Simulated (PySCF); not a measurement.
**RPA@SVWN5/cc-pVDZ (max memory mb 1860) run of H4SSi (Si(SH)H3)**

Aim: the vertical ionisation energy of H4SSi (Si(SH)H3) at RPA@SVWN5/cc-pVDZ (max memory mb 1860), from 2 runs. The job is set up through a Python script.

The calculation is run with PySCF 2.14.0.

### Step 1. The molecule

H4SSi has 6 atoms, charge 0, and is taken as a singlet. SMILES: `[H][Si]([H])([H])S`. The shape comes from GFN2-xTB, which is rough for such elements, and wasn't checked as a minimum.

Bond lengths: Si1–S2 2.147 Å, S2–H3 1.325 Å, Si1–H4 1.452 Å, Si1–H5 1.457 Å, Si1–H6 1.458 Å. Angles: Si1–S2–H3 97.0°, S2–Si1–H4 103.2°, S2–Si1–H5 107.7°, S2–Si1–H6 107.7°, H4–Si1–H5 113.2°, H4–Si1–H6 113.1°, H5–Si1–H6 111.3°.

### Step 2. A single-point energy at RPA@SVWN5/cc-pVDZ (max memory mb 1860)

geometry.xyz

```xyz
6

Si     0.201210    -0.014540    -0.544580
S      0.253720     0.019820     1.601470
H     -1.056810     0.059910     1.795240
H      1.606010    -0.020690    -0.909950
H     -0.503230     1.180600    -0.990160
H     -0.500900    -1.225100    -0.952020
```

run.py

```python
from pyscf import gto, dft
from pyscf.gw.rpa import RPA

mol = gto.M(
    atom='geometry.xyz',
    charge=0,
    spin=0,
    basis='cc-pvdz',
    verbose=3,
    max_memory=1860,
)

calc0 = dft.RKS(mol, xc='svwn')
calc0.grids.level = 4
calc0.conv_tol = 1e-10
calc0.kernel()
if not calc0.converged:
    calc0 = calc0.newton().run(calc0.mo_coeff, calc0.mo_occ)

rpa = RPA(calc0, frozen=10)
rpa.kernel()
e_exx = calc0.to_hf().energy_tot(calc0.make_rdm1())
energy = e_exx + rpa.e_corr
print('Final energy', energy)
```

Run with:

```bash
$ OMP_NUM_THREADS=1 python run.py
```

The log of the run:

```text
converged SCF energy = -687.520832268158
E(RPA) = -689.250412962162  E_corr = -0.451245554412012  E_hf = -688.79916740775
Final energy -689.231787386268
```

Run time: 3.9 s. Hardware: 1 thread of Arm Neoverse V1, shared host; peak memory 0.18 GiB.

### Step 3. The doublet cation, same level

job.py

```python
from pyscf import gto, dft
from pyscf.gw.urpa import URPA

mol = gto.Mole()
mol.atom = '''
Si     0.201210    -0.014540    -0.544580
S      0.253720     0.019820     1.601470
H     -1.056810     0.059910     1.795240
H      1.606010    -0.020690    -0.909950
H     -0.503230     1.180600    -0.990160
H     -0.500900    -1.225100    -0.952020
'''
mol.verbose = 4
mol.charge = 1
mol.spin = 1
mol.basis = 'cc-pvdz'
mol.max_memory = 1860
mol.build()

mf = dft.UKS(mol, xc='svwn')
mf.conv_tol = 1e-10
mf.grids.level = 4
mf.kernel()
if not mf.converged:
    mf = mf.newton().run(mf.mo_coeff, mf.mo_occ)

rpa = URPA(mf, frozen=10)
rpa.kernel()
e_exx = mf.to_hf().energy_tot(mf.make_rdm1())
e_tot = e_exx + rpa.e_corr
print('E = %.10f Eh' % e_tot)
```

Run with:

```bash
$ OMP_NUM_THREADS=1 python job.py
```

The log of the run:

```text
PySCF version 2.14.0

[INPUT] num. atoms = 6
[INPUT] num. electrons = 33
[INPUT] charge = 1
[INPUT] spin (= nelec alpha-beta = 2S) = 1
[INPUT] symmetry False subgroup None
[INPUT] Mole.unit = angstrom
[INPUT] Symbol           X                Y                Z      unit          X                Y                Z       unit  Magmom
[INPUT]  1 Si     0.201210000000  -0.014540000000  -0.544580000000 AA    0.380231793524  -0.027476617851  -1.029107052916 Bohr   0.0
[INPUT]  2 S      0.253720000000   0.019820000000   1.601470000000 AA    0.479461312325   0.037454371789   3.026339696707 Bohr   0.0
[INPUT]  3 H     -1.056810000000   0.059910000000   1.795240000000 AA   -1.997081465702   0.113213492123   3.392511927864 Bohr   0.0
[INPUT]  4 H      1.606010000000  -0.020690000000  -0.909950000000 AA    3.034919053313  -0.039098433517  -1.719556287048 Bohr   0.0
[INPUT]  5 H     -0.503230000000   1.180600000000  -0.990160000000 AA   -0.950966877665   2.231010662662  -1.871131219499 Bohr   0.0
[INPUT]  6 H     -0.500900000000  -1.225100000000  -0.952020000000 AA   -0.946563815795  -2.315103475205  -1.799057065108 Bohr   0.0

nuclear repulsion = 89.5275041447322
number of shells = 22
number of NR pGTOs = 110
number of NR cGTOs = 56
basis = cc-pvdz
ecp = {}

******** <class 'pyscf.dft.uks.UKS'> ********
method = UKS
initial guess = minao
damping factor = 0
level_shift factor = 0
DIIS = <class 'pyscf.scf.diis.CDIIS'>
diis_start_cycle = 1
diis_space = 8
diis_damp = 0
SCF conv_tol = 1e-10
SCF conv_tol_grad = None
SCF max_cycles = 50
direct_scf = True
direct_scf_tol = 1e-13
number electrons alpha = 17  beta = 16
XC library pyscf.dft.libxc version 7.0.0
    S. Lehtola, C. Steigemann, M. J.T. Oliveira, and M. A.L. Marques.,  SoftwareX 7, 1–5 (2018)
XC functionals = svwn
    P. A. M. Dirac.,  Math. Proc. Cambridge Philos. Soc. 26, 376 (1930)
    F. Bloch.,  Z. Phys. 57, 545 (1929)
    S. H. Vosko, L. Wilk, and M. Nusair.,  Can. J. Phys. 58, 1200 (1980)
radial grids:
    Treutler-Ahlrichs [JCP 102, 346 (1995); DOI:10.1063/1.469408] (M4) radial grids

becke partition: Becke, JCP 88, 2547 (1988); DOI:10.1063/1.454033
pruning grids: <function nwchem_prune>
grids dens level: 4
symmetrized grids: False
atomic radii adjust function: <function treutler_atomic_radii_adjust>
small_rho_cutoff = 0
Set gradient conv threshold to 1e-05
tot grids = 120440
init E= -687.494709259498
[... the frontier-level lines of each cycle are left out ...]

cycle= 1 E= -687.15118222735  delta_E= 0.344  |g|= 0.129  |ddm|= 1.34
cycle= 2 E= -687.094388994375  delta_E= 0.0568  |g|= 0.267  |ddm|= 0.476
cycle= 3 E= -687.158425144772  delta_E= -0.064  |g|= 0.0907  |ddm|= 0.396
cycle= 4 E= -687.165802410084  delta_E= -0.00738  |g|= 0.00843  |ddm|= 0.108
cycle= 5 E= -687.165854844381  delta_E= -5.24e-05  |g|= 0.00277  |ddm|= 0.0109
cycle= 6 E= -687.165860572788  delta_E= -5.73e-06  |g|= 0.000512  |ddm|= 0.00347
cycle= 7 E= -687.16586079062  delta_E= -2.18e-07  |g|= 0.000148  |ddm|= 0.000785
cycle= 8 E= -687.165860806798  delta_E= -1.62e-08  |g|= 8.13e-05  |ddm|= 0.000328
cycle= 9 E= -687.165860813709  delta_E= -6.91e-09  |g|= 1.31e-05  |ddm|= 0.000135
cycle= 10 E= -687.165860813878  delta_E= -1.7e-10  |g|= 5.83e-06  |ddm|= 2.56e-05
cycle= 11 E= -687.16586081391  delta_E= -3.15e-11  |g|= 2.03e-06  |ddm|= 7.53e-06
Extra cycle  E= -687.165860813888  delta_E= 2.15e-11  |g|= 4.77e-06  |ddm|= 8.68e-06
converged SCF energy = -687.165860813888  <S^2> = 0.75176344  2S+1 = 2.0017627

******** <class 'pyscf.gw.urpa.URPA'> ********
nocc = (np.int64(7), np.int64(6)), nmo = (46, 46)
frozen orbitals 10
mem_avail = 1716.98  mem_blk = 0.03  auxlen = 208

******** <class 'pyscf.df.df.DF'> ********
auxbasis = auxmol.basis = {'H': 'cc-pvdz-ri', 'S': 'cc-pvdz-ri', 'Si': 'cc-pvdz-ri'}
Lowest orbital energy difference: ( 2.6835e-01,  4.7085e-02)
E(URPA) = -688.897433812413  E_corr = -0.439226158862676  E_hf = -688.45820765355
E = -688.8787627434 Eh
```

Wall time 6.3 s (1 thread of Arm Neoverse V1, shared host); peak memory 0.19 GiB.

### Step 4. Summary of results

At RPA@SVWN5/cc-pVDZ (max memory mb 1860), 10 core orbitals frozen:

| quantity | value |
| --- | --- |
| singlet H4SSi: total energy | -689.23179 Eh |
| singlet H4SSi: dipole moment (SVWN5 Kohn–Sham density) | 1.34 D |
| singlet H4SSi: HOMO energy (SVWN5 Kohn–Sham orbitals) | -6.00 eV |
| singlet H4SSi: LUMO energy (SVWN5 Kohn–Sham orbitals) | -0.74 eV |
| singlet H4SSi: HOMO–LUMO gap (SVWN5 Kohn–Sham orbitals) | 5.26 eV |
| singlet H4SSi: RPA correlation energy (valence) | -451.2 mEh |
| doublet cation: total energy | -688.87876 Eh |
| doublet cation: HOMO energy (SVWN5 Kohn–Sham orbitals) (highest over α and β) | -14.19 eV |
| doublet cation: LUMO energy (SVWN5 Kohn–Sham orbitals) (lowest over α and β) | -13.21 eV |
| doublet cation: RPA correlation energy (valence) | -439.2 mEh |
| doublet cation: ⟨S²⟩ | 0.752 |
| vertical ionisation energy (to the doublet cation) | 9.606 eV |

In words: Removing an electron at fixed nuclei costs 9.61 eV (222 kcal/mol). Mulliken charges (singlet H4SSi) of the mean-field density run from -0.22 on S2 to +0.12 on H3. Mulliken charges (doublet cation) of the mean-field density run from +0.09 on Si1 to +0.29 on S2.
